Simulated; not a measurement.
We consider bcc K, described by HSE06 (PAW).

Numerical settings: plane-wave cutoff 500 eV, 3×3×3 k mesh, Fermi–Dirac smearing 0.1 eV, cell of 54 sites, scalar-relativistic PAW data made under PBE.

**Question.** What does this level give for the vacancy formation energy and vacancy formation energy before relaxation?

**Answer.** 
vacancy formation energy: 0.32 eV
vacancy formation energy before relaxation: 0.37 eV

Measured, for comparison: vacancy formation energy 0.34 eV (temperature not stated, no zero-point or thermal correction, monovacancy; as tabulated in Garrity and Choudhary (2023), arXiv:2112.11585). Computed less measured: vacancy formation energy -0.020 eV.

Note: the k mesh is coarse; hybrids on metals are sensitive to the k mesh and can open a false gap; energies are extrapolated to zero smearing, and mesh and cell size move such values by some hundredths of an eV or more.

The computed numbers hold no vibrational or temperature effects.
